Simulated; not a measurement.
# BO (quartet): PBE, r2SCAN, PBE0, B3LYP, wB97M-V, B2PLYP over vertical spin and charge gaps, cc-pVDZ, part 2 of 3

Gaussian basis; cc-pVDZ, all electrons in the functionals, frozen cores in the correlation of double hybrids and RPA.

## 13. PBE0, charge 0, doublet

Input file in.yaml:

```yaml
crystal:
  periodic: [false, false, false]
  atoms:
    - {symbol: B, position_ang: [0.000000, 0.000000, 0.000000]}
    - {symbol: O, position_ang: [0.000000, 0.000000, 1.403204]}
basis:
  gaussian: {orbitals: cc-pVDZ}
magnetization: {spin_polarized: true, initial_magnetization: 1}
hamiltonian: {xc: {name: PBE0}}
output: {orbitals: {seedname: orbitals}}
```

Launch:

```bash
$ dft run in.yaml --threads 1 --pin off --events-out ev --progress --plain --max-ram 2393MiB
```

Log, shortened:

```text
Functional definition: PBE0
  name "PBE0"
  cite "Adamo & Barone, J. Chem. Phys. 110, 6158 (1999) doi:10.1063/1.478522"
  cite "Perdew, Burke & Ernzerhof, Phys. Rev. Lett. 77, 3865 (1996) doi:10.1103/PhysRevLett.77.3865"
  parent pbe
[...]
260 factors; integrals over basis functions are off by at most 6.7e-4 eV
[...]
mean field -2717.62924920 eV, -99.8710328327 hartree, gradient 8.4e-5 eV, S^2 0.769487; 0 other end points of the search recorded, 0 dependent functions left out
reference -2717.62926754 eV, -99.8710335070 hartree; 7, 6 occupied and 21, 22 virtual orbitals, 260 factors
Total energy: -2717.62926754 eV, -99.8710335070 hartree
```

Wall time 0.36 s (1 thread of Arm Neoverse V2, shared host).

From the report: ⟨S²⟩ of the determinant 0.769 (pure doublet: 0.75).

From charge 0, quartet: -4.365 eV.

## 14. PBE0, charge 0, sextet

in.yaml: that of step 13 with these lines changed.

```diff
@@ -7,3 +7,3 @@
   gaussian: {orbitals: cc-pVDZ}
-magnetization: {spin_polarized: true, initial_magnetization: 1}
+magnetization: {spin_polarized: true, initial_magnetization: 5}
 hamiltonian: {xc: {name: PBE0}}
```

Launched as before.

Log, shortened:

```text
Functional definition: PBE0
  name "PBE0"
  cite "Adamo & Barone, J. Chem. Phys. 110, 6158 (1999) doi:10.1063/1.478522"
  cite "Perdew, Burke & Ernzerhof, Phys. Rev. Lett. 77, 3865 (1996) doi:10.1103/PhysRevLett.77.3865"
  parent pbe
[...]
262 factors; integrals over basis functions are off by at most 6.7e-4 eV
[...]
mean field -2706.83549788 eV, -99.4743697879 hartree, gradient 2.3e-5 eV, S^2 8.753074; 0 other end points of the search recorded, 0 dependent functions left out
reference -2706.83551733 eV, -99.4743705030 hartree; 9, 4 occupied and 19, 24 virtual orbitals, 262 factors
Total energy: -2706.83551733 eV, -99.4743705030 hartree
```

It took 0.33 s on 1 thread of Arm Neoverse V2, shared host.

From the report: ⟨S²⟩ of the determinant 8.753 (pure sextet: 8.75).

From charge 0, quartet: +6.429 eV.

## 15. PBE0, charge 1, triplet

in.yaml: that of step 14 with these lines changed.

```diff
@@ -7,3 +7,4 @@
   gaussian: {orbitals: cc-pVDZ}
-magnetization: {spin_polarized: true, initial_magnetization: 5}
+total_charge: 1
+magnetization: {spin_polarized: true, initial_magnetization: 2}
 hamiltonian: {xc: {name: PBE0}}
```

The command is unchanged.

Log, shortened:

```text
Functional definition: PBE0
  name "PBE0"
  cite "Adamo & Barone, J. Chem. Phys. 110, 6158 (1999) doi:10.1063/1.478522"
  cite "Perdew, Burke & Ernzerhof, Phys. Rev. Lett. 77, 3865 (1996) doi:10.1103/PhysRevLett.77.3865"
  parent pbe
[...]
260 factors; integrals over basis functions are off by at most 6.7e-4 eV
[...]
mean field -2705.25898178 eV, -99.4164338899 hartree, gradient 3.1e-6 eV, S^2 2.002581; 0 other end points of the search recorded, 0 dependent functions left out
reference -2705.25899883 eV, -99.4164345167 hartree; 7, 5 occupied and 21, 23 virtual orbitals, 260 factors
Total energy: -2705.25899883 eV, -99.4164345167 hartree
```

Run time: 0.36 s. Hardware: 1 thread of Arm Neoverse V2, shared host.

From the report: ⟨S²⟩ of the determinant 2.003 (pure triplet: 2.00).

From charge 0, quartet: +8.005 eV.

## 16. PBE0, charge 1, quintet

in.yaml: that of step 15 with these lines changed.

```diff
@@ -8,4 +8,4 @@
 total_charge: 1
-magnetization: {spin_polarized: true, initial_magnetization: 2}
+magnetization: {spin_polarized: true, initial_magnetization: 4}
 hamiltonian: {xc: {name: PBE0}}
-output: {orbitals: {seedname: orbitals}}
+output: {forces: true, orbitals: {seedname: orbitals}}
```

Same command.

Log, shortened:

```text
Functional definition: PBE0
  name "PBE0"
  cite "Adamo & Barone, J. Chem. Phys. 110, 6158 (1999) doi:10.1063/1.478522"
  cite "Perdew, Burke & Ernzerhof, Phys. Rev. Lett. 77, 3865 (1996) doi:10.1103/PhysRevLett.77.3865"
  parent pbe
[...]
260 factors; integrals over basis functions are off by at most 6.7e-4 eV
[...]
mean field -2699.32713843 eV, -99.1984426678 hartree, gradient 5.8e-5 eV, S^2 6.003106; 0 other end points of the search recorded, 0 dependent functions left out
[...]
reference -2699.32715889 eV, -99.1984434195 hartree; 8, 4 occupied and 20, 24 virtual orbitals, 260 factors
Total energy: -2699.32715889 eV, -99.1984434195 hartree
Atom 0 at     0.000000     0.000000     0.000000 Å, force     0.000000    -0.000000    -7.259639 eV/Å
Atom 1 at     0.000000     0.000000     1.403204 Å, force    -0.000000     0.000000     7.259639 eV/Å
Dipole moment:     0.000000    -0.000000    -0.089724 e Å
```

It took 0.42 s on 1 thread of Arm Neoverse V2, shared host.

From the report: ⟨S²⟩ of the determinant 6.003 (pure quintet: 6.00).

From charge 0, quartet: +13.937 eV.

## 17. B3LYP, charge 0, quartet

Input file in.yaml:

```yaml
crystal:
  periodic: [false, false, false]
  atoms:
    - {symbol: B, position_ang: [0.000000, 0.000000, 0.000000]}
    - {symbol: O, position_ang: [0.000000, 0.000000, 1.403204]}
basis:
  gaussian: {orbitals: cc-pVDZ}
magnetization: {spin_polarized: true, initial_magnetization: 3}
hamiltonian: {xc: {name: B3LYP}}
```

Launched as before.

Log, shortened:

```text
Functional definition: B3LYP
  name "B3LYP"
  cite "Stephens, Devlin, Chabalowski & Frisch, J. Phys. Chem. 98, 11623 (1994) doi:10.1021/j100096a001"
  cite "Becke, Phys. Rev. A 38, 3098 (1988) doi:10.1103/PhysRevA.38.3098"
  cite "Lee, Yang & Parr, Phys. Rev. B 37, 785 (1988) doi:10.1103/PhysRevB.37.785"
  cite "Vosko, Wilk & Nusair, Can. J. Phys. 58, 1200 (1980) doi:10.1139/p80-159"
[...]
260 factors; integrals over basis functions are off by at most 6.7e-4 eV
[...]
mean field -2716.34372333 eV, -99.8237906285 hartree, gradient 4.4e-6 eV, S^2 3.752240; 4 other end points of the search recorded, 0 dependent functions left out
reference -2716.34387182 eV, -99.8237960854 hartree; 8, 5 occupied and 20, 23 virtual orbitals, 260 factors
Total energy: -2716.34387182 eV, -99.8237960854 hartree
```

Wall time 1 s (1 thread of Arm Neoverse V2, shared host).

From the report: ⟨S²⟩ of the determinant 3.752 (pure quartet: 3.75).

## 18. B3LYP, charge 0, doublet

in.yaml: that of step 17 with these lines changed.

```diff
@@ -7,3 +7,3 @@
   gaussian: {orbitals: cc-pVDZ}
-magnetization: {spin_polarized: true, initial_magnetization: 3}
+magnetization: {spin_polarized: true, initial_magnetization: 1}
 hamiltonian: {xc: {name: B3LYP}}
```

Same command.

Log, shortened:

```text
Functional definition: B3LYP
  name "B3LYP"
  cite "Stephens, Devlin, Chabalowski & Frisch, J. Phys. Chem. 98, 11623 (1994) doi:10.1021/j100096a001"
  cite "Becke, Phys. Rev. A 38, 3098 (1988) doi:10.1103/PhysRevA.38.3098"
  cite "Lee, Yang & Parr, Phys. Rev. B 37, 785 (1988) doi:10.1103/PhysRevB.37.785"
  cite "Vosko, Wilk & Nusair, Can. J. Phys. 58, 1200 (1980) doi:10.1139/p80-159"
[...]
260 factors; integrals over basis functions are off by at most 6.7e-4 eV
[...]
mean field -2720.92584788 eV, -99.9921805999 hartree, gradient 6.0e-5 eV, S^2 0.760410; 0 other end points of the search recorded, 0 dependent functions left out
reference -2720.92600787 eV, -99.9921864795 hartree; 7, 6 occupied and 21, 22 virtual orbitals, 260 factors
Total energy: -2720.92600787 eV, -99.9921864795 hartree
```

It took 0.39 s on 1 thread of Arm Neoverse V2, shared host.

From the report: ⟨S²⟩ of the determinant 0.760 (pure doublet: 0.75).

From charge 0, quartet: -4.582 eV.

## 19. B3LYP, charge 0, sextet

in.yaml: that of step 18 with these lines changed.

```diff
@@ -7,3 +7,3 @@
   gaussian: {orbitals: cc-pVDZ}
-magnetization: {spin_polarized: true, initial_magnetization: 1}
+magnetization: {spin_polarized: true, initial_magnetization: 5}
 hamiltonian: {xc: {name: B3LYP}}
```

Same command.

Log, shortened:

```text
Functional definition: B3LYP
  name "B3LYP"
  cite "Stephens, Devlin, Chabalowski & Frisch, J. Phys. Chem. 98, 11623 (1994) doi:10.1021/j100096a001"
  cite "Becke, Phys. Rev. A 38, 3098 (1988) doi:10.1103/PhysRevA.38.3098"
  cite "Lee, Yang & Parr, Phys. Rev. B 37, 785 (1988) doi:10.1103/PhysRevB.37.785"
  cite "Vosko, Wilk & Nusair, Can. J. Phys. 58, 1200 (1980) doi:10.1139/p80-159"
[...]
262 factors; integrals over basis functions are off by at most 6.7e-4 eV
[...]
mean field -2709.58995160 eV, -99.5755940951 hartree, gradient 1.5e-5 eV, S^2 8.752887; 0 other end points of the search recorded, 0 dependent functions left out
reference -2709.59010914 eV, -99.5755998847 hartree; 9, 4 occupied and 19, 24 virtual orbitals, 262 factors
Total energy: -2709.59010914 eV, -99.5755998847 hartree
```

Wall time 0.36 s (1 thread of Arm Neoverse V2, shared host).

From the report: ⟨S²⟩ of the determinant 8.753 (pure sextet: 8.75).

From charge 0, quartet: +6.754 eV.

## 20. B3LYP, charge 1, triplet

in.yaml: that of step 19 with these lines changed.

```diff
@@ -7,3 +7,4 @@
   gaussian: {orbitals: cc-pVDZ}
-magnetization: {spin_polarized: true, initial_magnetization: 5}
+total_charge: 1
+magnetization: {spin_polarized: true, initial_magnetization: 2}
 hamiltonian: {xc: {name: B3LYP}}
```

The command is unchanged.

Log, shortened:

```text
Functional definition: B3LYP
  name "B3LYP"
  cite "Stephens, Devlin, Chabalowski & Frisch, J. Phys. Chem. 98, 11623 (1994) doi:10.1021/j100096a001"
  cite "Becke, Phys. Rev. A 38, 3098 (1988) doi:10.1103/PhysRevA.38.3098"
  cite "Lee, Yang & Parr, Phys. Rev. B 37, 785 (1988) doi:10.1103/PhysRevB.37.785"
  cite "Vosko, Wilk & Nusair, Can. J. Phys. 58, 1200 (1980) doi:10.1139/p80-159"
[...]
260 factors; integrals over basis functions are off by at most 6.7e-4 eV
[...]
mean field -2708.42951059 eV, -99.5329486748 hartree, gradient 6.1e-5 eV, S^2 2.002262; 0 other end points of the search recorded, 0 dependent functions left out
reference -2708.42965468 eV, -99.5329539700 hartree; 7, 5 occupied and 21, 23 virtual orbitals, 260 factors
Total energy: -2708.42965468 eV, -99.5329539700 hartree
```

It took 0.39 s on 1 thread of Arm Neoverse V2, shared host.

From the report: ⟨S²⟩ of the determinant 2.002 (pure triplet: 2.00).

From charge 0, quartet: +7.914 eV.

## 21. B3LYP, charge 1, quintet

in.yaml: that of step 20 with these lines changed.

```diff
@@ -8,3 +8,3 @@
 total_charge: 1
-magnetization: {spin_polarized: true, initial_magnetization: 2}
+magnetization: {spin_polarized: true, initial_magnetization: 4}
 hamiltonian: {xc: {name: B3LYP}}
```

Launched as before.

Log, shortened:

```text
Functional definition: B3LYP
  name "B3LYP"
  cite "Stephens, Devlin, Chabalowski & Frisch, J. Phys. Chem. 98, 11623 (1994) doi:10.1021/j100096a001"
  cite "Becke, Phys. Rev. A 38, 3098 (1988) doi:10.1103/PhysRevA.38.3098"
  cite "Lee, Yang & Parr, Phys. Rev. B 37, 785 (1988) doi:10.1103/PhysRevB.37.785"
  cite "Vosko, Wilk & Nusair, Can. J. Phys. 58, 1200 (1980) doi:10.1139/p80-159"
[...]
260 factors; integrals over basis functions are off by at most 6.7e-4 eV
[...]
mean field -2702.24379866 eV, -99.3056279542 hartree, gradient 4.3e-5 eV, S^2 6.002936; 0 other end points of the search recorded, 0 dependent functions left out
reference -2702.24395388 eV, -99.3056336585 hartree; 8, 4 occupied and 20, 24 virtual orbitals, 260 factors
Total energy: -2702.24395388 eV, -99.3056336585 hartree
```

Wall time 0.36 s (1 thread of Arm Neoverse V2, shared host).

From the report: ⟨S²⟩ of the determinant 6.003 (pure quintet: 6.00).

From charge 0, quartet: +14.100 eV.

## 22. wB97M-V, charge 0, quartet

Input file in.yaml:

```yaml
crystal:
  periodic: [false, false, false]
  atoms:
    - {symbol: B, position_ang: [0.000000, 0.000000, 0.000000]}
    - {symbol: O, position_ang: [0.000000, 0.000000, 1.403204]}
basis:
  gaussian: {orbitals: cc-pVDZ}
magnetization: {spin_polarized: true, initial_magnetization: 3}
hamiltonian: {xc: {name: wB97M-V}}
output: {orbitals: {seedname: orbitals}}
```

The command is unchanged.

Log, shortened:

```text
Functional definition: wB97M-V
  name "wB97M-V"
  cite "Mardirossian & Head-Gordon, J. Chem. Phys. 144, 214110 (2016) doi:10.1063/1.4952647"
  cite "Becke, J. Chem. Phys. 107, 8554 (1997) doi:10.1063/1.475007"
  cite "Vydrov & Van Voorhis, J. Chem. Phys. 133, 244103 (2010) doi:10.1063/1.3521275"
  # Of w^i u^j: cxij and so on, Table III.
[...]
  gx(w, u) = 1 - cx + cx01*u + cx10*w
[...]
260 factors; integrals over basis functions are off by at most 6.7e-4 eV
71 factors; integrals over basis functions are off by at most 7.9e-6 eV
[...]
mean field -2715.27630133 eV, -99.7845635936 hartree, gradient 1.6e-5 eV, S^2 3.751948; 3 other end points of the search recorded, 0 dependent functions left out
reference -2715.27632584 eV, -99.7845644942 hartree; 8, 5 occupied and 20, 23 virtual orbitals, 260 factors
Total energy: -2715.27632584 eV, -99.7845644942 hartree
```

Wall time 2.6 s (1 thread of Arm Neoverse V2, shared host).

From the report: ⟨S²⟩ of the determinant 3.752 (pure quartet: 3.75).

## 23. wB97M-V, charge 0, doublet

in.yaml: that of step 22 with these lines changed.

```diff
@@ -7,3 +7,3 @@
   gaussian: {orbitals: cc-pVDZ}
-magnetization: {spin_polarized: true, initial_magnetization: 3}
+magnetization: {spin_polarized: true, initial_magnetization: 1}
 hamiltonian: {xc: {name: wB97M-V}}
```

Launched as before.

Log, shortened:

```text
Functional definition: wB97M-V
  name "wB97M-V"
  cite "Mardirossian & Head-Gordon, J. Chem. Phys. 144, 214110 (2016) doi:10.1063/1.4952647"
  cite "Becke, J. Chem. Phys. 107, 8554 (1997) doi:10.1063/1.475007"
  cite "Vydrov & Van Voorhis, J. Chem. Phys. 133, 244103 (2010) doi:10.1063/1.3521275"
  # Of w^i u^j: cxij and so on, Table III.
[...]
  gx(w, u) = 1 - cx + cx01*u + cx10*w
[...]
260 factors; integrals over basis functions are off by at most 6.7e-4 eV
71 factors; integrals over basis functions are off by at most 7.9e-6 eV
[...]
mean field -2719.99554204 eV, -99.9579924909 hartree, gradient 3.1e-5 eV, S^2 0.761498; 0 other end points of the search recorded, 0 dependent functions left out
reference -2719.99556747 eV, -99.9579934254 hartree; 7, 6 occupied and 21, 22 virtual orbitals, 260 factors
Total energy: -2719.99556747 eV, -99.9579934254 hartree
```

Run time: 1.3 s. Hardware: 1 thread of Arm Neoverse V2, shared host.

From the report: ⟨S²⟩ of the determinant 0.761 (pure doublet: 0.75).

From charge 0, quartet: -4.719 eV.

## 24. wB97M-V, charge 0, sextet

in.yaml: that of step 23 with these lines changed.

```diff
@@ -7,3 +7,3 @@
   gaussian: {orbitals: cc-pVDZ}
-magnetization: {spin_polarized: true, initial_magnetization: 1}
+magnetization: {spin_polarized: true, initial_magnetization: 5}
 hamiltonian: {xc: {name: wB97M-V}}
```

The command is unchanged.

Log, shortened:

```text
Functional definition: wB97M-V
  name "wB97M-V"
  cite "Mardirossian & Head-Gordon, J. Chem. Phys. 144, 214110 (2016) doi:10.1063/1.4952647"
  cite "Becke, J. Chem. Phys. 107, 8554 (1997) doi:10.1063/1.475007"
  cite "Vydrov & Van Voorhis, J. Chem. Phys. 133, 244103 (2010) doi:10.1063/1.3521275"
  # Of w^i u^j: cxij and so on, Table III.
[...]
  gx(w, u) = 1 - cx + cx01*u + cx10*w
[...]
262 factors; integrals over basis functions are off by at most 6.7e-4 eV
71 factors; integrals over basis functions are off by at most 7.9e-6 eV
[...]
mean field -2708.65323591 eV, -99.5411704287 hartree, gradient 6.8e-5 eV, S^2 8.752527; 0 other end points of the search recorded, 0 dependent functions left out
reference -2708.65325980 eV, -99.5411713065 hartree; 9, 4 occupied and 19, 24 virtual orbitals, 262 factors
Total energy: -2708.65325980 eV, -99.5411713065 hartree
```

Run time: 1.2 s. Hardware: 1 thread of Arm Neoverse V2, shared host.

From the report: ⟨S²⟩ of the determinant 8.753 (pure sextet: 8.75).

From charge 0, quartet: +6.623 eV.

(Part 2 of 3 ends here.)
